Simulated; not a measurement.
**Question.** Ga$_{2}$O$_{3}$ in space group C2/m (No. 12; Pearson symbol mS20) is relaxed with r²SCAN in a plane-wave PAW code. What lattice parameters of the conventional cell result?

**Answer.** a = 12.254 Å, b = 3.039 Å, c = 5.809 Å, β = 103.8°.

**Question.** Give the free coordinates with the occupied sites.

**Answer.** In one choice of origin and axes:

```tsv
atom	site	symmetry	x	y	z
Ga	4i	m	0.1587	0.5000	0.3146
Ga	4i	m	0.0906	0.0000	0.7949
O	4i	m	0.4963	0.0000	0.2562
O	4i	m	0.1733	0.0000	0.5635
O	4i	m	0.1643	0.0000	0.1092
```

**Question.** Is it a metal or does it have a gap at this level?

**Answer.** A gap of 3.02 eV, indirect.

Measured, for comparison: gap (eV) 4.85 [ARPES, indirect, as cited; room temperature; as given in Kelsey A. Mengle, Guangsha Shi, Dylan Bayerl et al., Applied Physics Letters (2016), arXiv:1902.02681] against 3.02 (no spin–orbit coupling). The calculation is for a static lattice.

The r²SCAN relaxation kept the symmetry of its start. Scalar-relativistic: spin–orbit coupling is off unless named, which matters more the heavier the elements.

Potentials: the later of the program's two PAW sets.
